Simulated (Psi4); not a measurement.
# NO2 (nitrogen dioxide) at UB3LYP/6-31G(d) (Cartesian functions)

Aim: the energy change on altering one bond length of NO2 (nitrogen dioxide) at UB3LYP/6-31G* (Cartesian functions), from 2 runs. The job is set up through a QCSchema input.

The calculation is run with Psi4 1.11.

4 further runs of the same task are left out: 4 that didn't finish.

**What was measured.**

From NIST CCCBDB, for the gas: dipole moment 0.32 D.

How close the calculation comes is told below.

**1. The molecule**

NO2 has 3 atoms, charge 0, and is taken as a doublet. As SMILES, `[O]N=O`. The shape is that of a PBE0-D4/def2-TZVP optimisation.

Bond lengths: O1–N2 1.183 Å, N2–O3 1.183 Å. Angles: O1–N2–O3 134.8°.

**2. A single-point energy at UB3LYP/6-31G(d) (Cartesian functions)**

input.json reads:

```json
{
  "schema_name": "qcschema_input",
  "schema_version": 1,
  "molecule": {
    "schema_name": "qcschema_molecule",
    "schema_version": 2,
    "symbols": ["O", "N", "O"],
    "geometry": [0.39638895, -2.04504271, 0.00117163, -0.50166559, -0.0172154, -0.27569214, 0.10523885, 2.06225812, 0.27452051],
    "molecular_charge": 0,
    "molecular_multiplicity": 2,
    "fix_symmetry": "c1"
  },
  "driver": "energy",
  "model": {
    "method": "b3lyp",
    "basis": "6-31G*"
  },
  "keywords": {
    "reference": "uks",
    "puream": false,
    "e_convergence": 1e-09,
    "d_convergence": 1e-08,
    "scf_type": "pk",
    "dft_radial_points": 99,
    "dft_spherical_points": 590,
    "maxiter": 100,
    "scf_properties": ["MAYER_INDICES", "QUADRUPOLE", "WIBERG_LOWDIN_INDICES"]
  }
}
```

Launch:

```console
$ psi4 --qcschema input.json -n 1 --memory 2200MB
```

stdout:

```text
[...]
  Running in c1 symmetry.
[...]
  Nuclear repulsion =   65.620562330016966
[...]
  Multiplicity = 2
[...]
  Nalpha       = 12
  Nbeta        = 11
[...]
    Number of basis functions: 45
[...]
   @UKS iter   1:  -204.99181741771781   -1.12066e-01   1.07357e-02 DIIS/ADIIS
[...]
   @UKS iter  12:  -205.07083691218151   -3.97904e-13   3.29653e-09 DIIS
[...]
   @S^2 Observed:                7.530194325E-01
[...]
    Orbital Energies [Eh]
    ---------------------
    Alpha Occupied:
       1A    -19.261973     2A    -19.261964     3A    -14.585065
       4A     -1.297309     5A     -1.149051     6A     -0.672824
       7A     -0.582938     8A     -0.574403     9A     -0.573045
      10A     -0.382111    11A     -0.378472    12A     -0.278323
    Alpha Virtual:
      13A     -0.078965    14A      0.232949    15A      0.393316
      16A      0.584645    17A      0.588457    18A      0.604280
      19A      0.608223    20A      0.776222    21A      0.822453
      22A      0.879726    23A      0.890930    24A      0.941011
      25A      0.949915    26A      1.274686    27A      1.382635
[...]
  @UKS Final Energy:  -205.07083691218151
   => Energetics <=
    Nuclear Repulsion Energy =             65.6205623300169663
    One-Electron Energy =                -409.9815354736865629
    Two-Electron Energy =                 158.6628310870792973
    DFT Exchange-Correlation Energy =     -19.3726948555912344
    Empirical Dispersion Energy =           0.0000000000000000
    VV10 Nonlocal Energy =                  0.0000000000000000
    Total Energy =                       -205.0708369121815053
[...]
 Multipole Moments:
 ------------------------------------------------------------------------------------
     Multipole            Electronic (a.u.)      Nuclear  (a.u.)        Total (a.u.)
 ------------------------------------------------------------------------------------
 L = 1.  Multiply by 2.5417464519 to convert [e a0] to [Debye]
 Dipole X            :         -0.1272374            0.0022473           -0.1249901
 Dipole Y            :         -0.0038508            0.0000679           -0.0037829
 Dipole Z            :         -0.0000000           -0.0000000           -0.0000000
 Magnitude           :                                                    0.1250474
 L = 2.  Multiply by 1.3450342976 to convert [e a0^2] to [Debye ang]
 Quadrupole XX       :        -14.9473836            3.6520671          -11.2953165
 Quadrupole XY       :          2.0009159           -1.9466938            0.0542221
[...]
```

The result, in JSON:

```text
{
 "driver": "energy",
 "model": {
  "method": "b3lyp",
  "basis": "6-31G*"
 },
 "success": true,
 "return_result": -205.0708369121815,
 "properties": {
  "calcinfo_nbasis": 45,
  "calcinfo_nmo": 45,
  "calcinfo_nalpha": 12,
  "calcinfo_nbeta": 11,
  "calcinfo_natom": 3,
  "nuclear_repulsion_energy": 65.62056233001697,
  "return_energy": -205.0708369121815,
  "scf_one_electron_energy": -409.98153547368656,
  "scf_two_electron_energy": 158.6628310870793,
  "scf_xc_energy": -19.372694855591234,
  "scf_dipole_moment": [-0.12499013531375242, -0.0037829391757869812, -4.022617813505814e-15],
  "scf_total_energy": -205.0708369121815,
  "scf_iterations": 12
 }
}
```

It took 9.6 s on 1 thread of Intel Xeon Platinum 8259CL at 2.50GHz (Skylake/Cascade Lake), shared host; peak memory 0.42 GiB.

**3. The distorted shape, same level**

input.json reads:

```json
{
 "schema_name": "qcschema_input",
 "schema_version": 1,
 "molecule": {
  "schema_name": "qcschema_molecule",
  "schema_version": 2,
  "symbols": ["O", "N", "O"],
  "geometry": [0.21433463, -2.66882808, -0.16387705, -0.68371992, -0.64100077, -0.44074082, 0.10523885, 2.06225812, 0.27452051],
  "molecular_charge": 0,
  "molecular_multiplicity": 2,
  "fix_symmetry": "c1"
 },
 "driver": "energy",
 "model": {
  "method": "b3lyp",
  "basis": "6-31G*"
 },
 "keywords": {
  "reference": "uks",
  "puream": false,
  "e_convergence": 1e-09,
  "d_convergence": 1e-08,
  "scf_type": "pk",
  "dft_radial_points": 99,
  "dft_spherical_points": 590,
  "maxiter": 100
 }
}
```

Launch:

```console
$ psi4 --qcschema input.json -n 1 --memory 2200MB
```

stdout:

```text
[...]
  Running in c1 symmetry.
[...]
  Nuclear repulsion =   57.796282827446461
[...]
  Multiplicity = 2
[...]
  Nalpha       = 12
  Nbeta        = 11
[...]
    Number of basis functions: 45
[...]
   @UKS iter   1:  -204.86066371140095   -4.97991e-01   1.31347e-02 ADIIS/DIIS
[...]
   @UKS iter  19:  -205.01354156726794   -5.96856e-13   2.07070e-09 DIIS
[...]
   @S^2 Observed:                7.660069128E-01
[...]
    Orbital Energies [Eh]
    ---------------------
    Alpha Occupied:
       1A    -19.316781     2A    -19.251850     3A    -14.586577
       4A     -1.266619     5A     -1.007456     6A     -0.710686
       7A     -0.564334     8A     -0.548049     9A     -0.539710
      10A     -0.365764    11A     -0.351963    12A     -0.317386
    Alpha Virtual:
      13A     -0.136983    14A     -0.018744    15A      0.302253
      16A      0.573059    17A      0.610500    18A      0.616085
      19A      0.638627    20A      0.764116    21A      0.834666
      22A      0.856651    23A      0.909852    24A      0.937486
      25A      0.967260    26A      1.217239    27A      1.338578
[...]
  @UKS Final Energy:  -205.01354156726794
   => Energetics <=
    Nuclear Repulsion Energy =             57.7962828274464613
    One-Electron Energy =                -394.7089569545161112
    Two-Electron Energy =                 151.1085455481398867
    DFT Exchange-Correlation Energy =     -19.2094129883381974
    Empirical Dispersion Energy =           0.0000000000000000
    VV10 Nonlocal Energy =                  0.0000000000000000
    Total Energy =                       -205.0135415672679358
[...]
 Multipole Moments:
 ------------------------------------------------------------------------------------
     Multipole            Electronic (a.u.)      Nuclear  (a.u.)        Total (a.u.)
 ------------------------------------------------------------------------------------
 L = 1.  Multiply by 2.5417464519 to convert [e a0] to [Debye]
 Dipole X            :         -0.0620348            0.0025599           -0.0594749
 Dipole Y            :         -0.4450642            0.0008877           -0.4441765
 Dipole Z            :          0.0000000           -0.0000000            0.0000000
 Magnitude           :                                                    0.4481406
[...]
```

The result, in JSON:

```text
{
 "driver": "energy",
 "model": {
  "method": "b3lyp",
  "basis": "6-31G*"
 },
 "success": true,
 "return_result": -205.01354156726794,
 "properties": {
  "calcinfo_nbasis": 45,
  "calcinfo_nmo": 45,
  "calcinfo_nalpha": 12,
  "calcinfo_nbeta": 11,
  "calcinfo_natom": 3,
  "nuclear_repulsion_energy": 57.79628282744646,
  "return_energy": -205.01354156726794,
  "scf_one_electron_energy": -394.7089569545161,
  "scf_two_electron_energy": 151.1085455481399,
  "scf_xc_energy": -19.209412988338197,
  "scf_dipole_moment": [-0.05947486787508613, -0.4441764701259727, 1.2779055977725521e-15],
  "scf_total_energy": -205.01354156726794,
  "scf_iterations": 19
 }
}
```

It took 13 s on 1 thread of Intel Xeon Platinum 8259CL at 2.50GHz (Skylake/Cascade Lake), shared host; peak memory 0.41 GiB.

**4. Summary of results**

At UB3LYP/6-31G* (Cartesian functions):

| quantity | value |
| --- | --- |
| first shape: total energy | -205.07084 Eh |
| first shape: dipole moment | 0.32 D |
| first shape: HOMO energy (highest over α and β) | -7.57 eV |
| first shape: LUMO energy (lowest over α and β) | -3.61 eV |
| first shape: ⟨S²⟩ | 0.753 |
| distorted shape: total energy | -205.01354 Eh |
| distorted shape: dipole moment | 1.14 D |
| distorted shape: HOMO energy (highest over α and β) | -8.64 eV |
| distorted shape: LUMO energy (lowest over α and β) | -4.58 eV |
| distorted shape: ⟨S²⟩ | 0.766 |
| energy change with the N2–O3 bond stretched from 1.183 to 1.538 Å | 1.559 eV |

What this shows: With the N2–O3 bond stretched from 1.183 to 1.538 Å the energy rises by 1.56 eV (36 kcal/mol). The first shape isn't relaxed at this level, so the change isn't measured from a minimum. Experiment gives 0.32 D for the dipole moment (NIST CCCBDB), so the computed value is within 0.01 D.
